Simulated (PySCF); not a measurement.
**N2 (nitrogen) at revPBE/def2-TZVPPD**

Aim: the vertical ionisation energy of N2 (nitrogen) at revPBE/def2-TZVPPD, from 2 runs. The job is set up through a Python script.

Program for the calculation: PySCF 2.14.0.

3 further runs of the same task are left out: 3 set aside as unsound or not needed. Runs told in other sessions of the task aren't counted.

**Experimental background.**

From NIST CCCBDB, for the gas: vertical ionisation energy 15.58 eV.

The results are compared with them further down.

## 1. The system as given

N2 has 2 atoms, charge 0, and is taken as a singlet. As SMILES, `N#N`. The coordinates come from a PBE0-D4/def2-TZVP relaxation.

Bond lengths: N1–N2 1.090 Å.

## 2. The energy at revPBE/def2-TZVPPD

Input file calc.py:

```python
from pyscf import gto, dft

mol = gto.Mole()
mol.atom = [
    ('N', (0.465500, -0.150300, 0.239800)),
    ('N', (-0.465500, 0.150300, -0.239800)),
]
mol.spin = 0
mol.basis = 'def2-tzvppd'
mol.charge = 0
mol.verbose = 4
mol.max_memory = 1860
mol.build()

mf = dft.RKS(mol)
mf.xc = 'revpbe'
mf.grids.level = 5
mf.conv_tol = 1e-10
mf.kernel()
if not mf.converged:
    mf = mf.newton().run(mf.mo_coeff, mf.mo_occ)

e_final = mf.e_tot
print('E = %.10f Eh' % e_final)
```

The run is started by

```sh
$ OMP_NUM_THREADS=1 python calc.py
```

Output:

```text
PySCF version 2.14.0

[INPUT] num. atoms = 2
[INPUT] num. electrons = 14
[INPUT] charge = 0
[INPUT] spin (= nelec alpha-beta = 2S) = 0
[INPUT] symmetry False subgroup None
[INPUT] Mole.unit = angstrom
[INPUT] Symbol           X                Y                Z      unit          X                Y                Z       unit  Magmom
[INPUT]  1 N      0.465500000000  -0.150300000000   0.239800000000 AA    0.879667510985  -0.284025836522   0.453156324671 Bohr   0.0
[INPUT]  2 N     -0.465500000000   0.150300000000  -0.239800000000 AA   -0.879667510985   0.284025836522  -0.453156324671 Bohr   0.0

nuclear repulsion = 23.7983417806894
number of shells = 26
number of NR pGTOs = 104
number of NR cGTOs = 74
basis = def2-tzvppd
ecp = {}

******** <class 'pyscf.dft.rks.RKS'> ********
method = RKS
initial guess = minao
damping factor = 0
level_shift factor = 0
DIIS = <class 'pyscf.scf.diis.CDIIS'>
diis_start_cycle = 1
diis_space = 8
diis_damp = 0
SCF conv_tol = 1e-10
SCF conv_tol_grad = None
SCF max_cycles = 50
direct_scf = True
direct_scf_tol = 1e-13
XC library pyscf.dft.libxc version 7.0.0
    S. Lehtola, C. Steigemann, M. J.T. Oliveira, and M. A.L. Marques.,  SoftwareX 7, 1–5 (2018)
XC functionals = revpbe
    Y. Zhang and W. Yang.,  Phys. Rev. Lett. 80, 890 (1998)
    J. P. Perdew, K. Burke, and M. Ernzerhof.,  Phys. Rev. Lett. 77, 3865 (1996)
    J. P. Perdew, K. Burke, and M. Ernzerhof.,  Phys. Rev. Lett. 78, 1396 (1997)
radial grids:
    Treutler-Ahlrichs [JCP 102, 346 (1995); DOI:10.1063/1.469408] (M4) radial grids

becke partition: Becke, JCP 88, 2547 (1988); DOI:10.1063/1.454033
pruning grids: <function nwchem_prune>
grids dens level: 5
symmetrized grids: False
atomic radii adjust function: <function treutler_atomic_radii_adjust>
small_rho_cutoff = 0
Set gradient conv threshold to 1e-05
Initial guess from minao.
tot grids = 84232
init E= -109.721890964368
  HOMO = -0.381314768338029  LUMO = -0.0529390133070877  gap/eV = 8.93556
cycle= 1 E= -109.547030352266  delta_E= 0.175  |g|= 0.0978  |ddm|= 1.35
  HOMO = -0.370974861031506  LUMO = -0.0619469158100926  gap/eV = 8.40908
cycle= 2 E= -109.548227603931  delta_E= -0.0012  |g|= 0.0173  |ddm|= 0.137
  HOMO = -0.3770934478908  LUMO = -0.0654048782561549  gap/eV = 8.48148
cycle= 3 E= -109.54826811972  delta_E= -4.05e-05  |g|= 0.00883  |ddm|= 0.0217
  HOMO = -0.374853828793789  LUMO = -0.0633444135671759  gap/eV = 8.47660
cycle= 4 E= -109.548285156545  delta_E= -1.7e-05  |g|= 0.000413  |ddm|= 0.00642
  HOMO = -0.374858927906224  LUMO = -0.063376873531151  gap/eV = 8.47586
cycle= 5 E= -109.548285187373  delta_E= -3.08e-08  |g|= 4.06e-05  |ddm|= 0.000363
  HOMO = -0.374867352150737  LUMO = -0.063381639636548  gap/eV = 8.47596
cycle= 6 E= -109.54828518767  delta_E= -2.98e-10  |g|= 1.81e-06  |ddm|= 3.85e-05
  HOMO = -0.374866661088284  LUMO = -0.063380975197594  gap/eV = 8.47596
cycle= 7 E= -109.548285187671  delta_E= -1.19e-12  |g|= 9.36e-08  |ddm|= 2.62e-06
  HOMO = -0.374866710630833  LUMO = -0.0633810233247682  gap/eV = 8.47596
Extra cycle  E= -109.548285187672  delta_E= -3.41e-13  |g|= 8.58e-08  |ddm|= 1.59e-07
converged SCF energy = -109.548285187672
E = -109.5482851877 Eh
```

It took 3.6 s on 1 thread of Arm Neoverse V1, shared host; peak memory 0.33 GiB.

## 3. The doublet cation, same level

Input file input.py:

```python
from pyscf import gto, dft

system = gto.Mole()
system.atom = '''
N    0.465500  -0.150300   0.239800
N   -0.465500   0.150300  -0.239800
'''
system.basis = 'def2-tzvppd'
system.charge = 1
system.max_memory = 1860
system.spin = 1
system.verbose = 4
system.build()

mf = dft.UKS(system, xc='revpbe')
mf.conv_tol = 1e-10
mf.grids.level = 5
mf.kernel()
if not mf.converged:
    mf = mf.newton().run(mf.mo_coeff, mf.mo_occ)

e_final = mf.e_tot
print(f'total energy: {e_final:.8f} hartree')
```

The run is started by

```sh
$ OMP_NUM_THREADS=1 python input.py
```

Output:

```text
PySCF version 2.14.0

[INPUT] num. atoms = 2
[INPUT] num. electrons = 13
[INPUT] charge = 1
[INPUT] spin (= nelec alpha-beta = 2S) = 1
[INPUT] symmetry False subgroup None
[INPUT] Mole.unit = angstrom
[INPUT] Symbol           X                Y                Z      unit          X                Y                Z       unit  Magmom
[INPUT]  1 N      0.465500000000  -0.150300000000   0.239800000000 AA    0.879667510985  -0.284025836522   0.453156324671 Bohr   0.0
[INPUT]  2 N     -0.465500000000   0.150300000000  -0.239800000000 AA   -0.879667510985   0.284025836522  -0.453156324671 Bohr   0.0

nuclear repulsion = 23.7983417806894
number of shells = 26
number of NR pGTOs = 104
number of NR cGTOs = 74
basis = def2-tzvppd
ecp = {}

******** <class 'pyscf.dft.uks.UKS'> ********
method = UKS
initial guess = minao
damping factor = 0
level_shift factor = 0
DIIS = <class 'pyscf.scf.diis.CDIIS'>
diis_start_cycle = 1
diis_space = 8
diis_damp = 0
SCF conv_tol = 1e-10
SCF conv_tol_grad = None
SCF max_cycles = 50
direct_scf = True
direct_scf_tol = 1e-13
number electrons alpha = 7  beta = 6
XC library pyscf.dft.libxc version 7.0.0
    S. Lehtola, C. Steigemann, M. J.T. Oliveira, and M. A.L. Marques.,  SoftwareX 7, 1–5 (2018)
XC functionals = revpbe
    Y. Zhang and W. Yang.,  Phys. Rev. Lett. 80, 890 (1998)
    J. P. Perdew, K. Burke, and M. Ernzerhof.,  Phys. Rev. Lett. 77, 3865 (1996)
    J. P. Perdew, K. Burke, and M. Ernzerhof.,  Phys. Rev. Lett. 78, 1396 (1997)
radial grids:
    Treutler-Ahlrichs [JCP 102, 346 (1995); DOI:10.1063/1.469408] (M4) radial grids

becke partition: Becke, JCP 88, 2547 (1988); DOI:10.1063/1.454033
pruning grids: <function nwchem_prune>
grids dens level: 5
symmetrized grids: False
atomic radii adjust function: <function treutler_atomic_radii_adjust>
small_rho_cutoff = 0
Set gradient conv threshold to 1e-05
tot grids = 84232
init E= -109.721890964368
[... the frontier-level lines of each cycle are left out ...]


cycle= 1 E= -108.936835919122  delta_E= 0.785  |g|= 0.293  |ddm|= 0.983
cycle= 2 E= -108.970828611246  delta_E= -0.034  |g|= 0.188  |ddm|= 0.358
cycle= 3 E= -108.98490145426  delta_E= -0.0141  |g|= 0.0144  |ddm|= 0.119
cycle= 4 E= -108.984964830514  delta_E= -6.34e-05  |g|= 0.00375  |ddm|= 0.0215
cycle= 5 E= -108.984969935072  delta_E= -5.1e-06  |g|= 0.000544  |ddm|= 0.00353
cycle= 6 E= -108.984970065676  delta_E= -1.31e-07  |g|= 1.51e-05  |ddm|= 0.000579
cycle= 7 E= -108.984970065771  delta_E= -9.45e-11  |g|= 6.86e-07  |ddm|= 5.46e-05
Extra cycle  E= -108.984970065771  delta_E= -1.99e-13  |g|= 1.71e-07  |ddm|= 1.96e-06
converged SCF energy = -108.984970065771  <S^2> = 0.75243641  2S+1 = 2.0024349
total energy: -108.98497007 hartree
```

It took 5.4 s on 1 thread of Arm Neoverse V1, shared host; peak memory 0.34 GiB.

## 4. Results

At revPBE/def2-TZVPPD:

| quantity | value |
| --- | --- |
| singlet N2: total energy | -109.54829 Eh |
| singlet N2: dipole moment | 0.00 D |
| singlet N2: HOMO energy | -10.20 eV |
| singlet N2: LUMO energy | -1.72 eV |
| singlet N2: HOMO–LUMO gap | 8.48 eV |
| doublet cation: total energy | -108.98497 Eh |
| doublet cation: HOMO energy (highest over α and β) | -22.53 eV |
| doublet cation: LUMO energy (lowest over α and β) | -20.53 eV |
| doublet cation: ⟨S²⟩ | 0.752 |
| vertical ionisation energy (to the doublet cation) | 15.329 eV |

In words: The vertical ionisation energy comes to 15.33 eV (1479 kJ/mol). The negative HOMO energy of the first species, 10.20 eV, lies 5.13 eV below that difference. The measured vertical value is 15.58 eV (NIST CCCBDB): this level is 0.25 eV (1.6 %) too low.
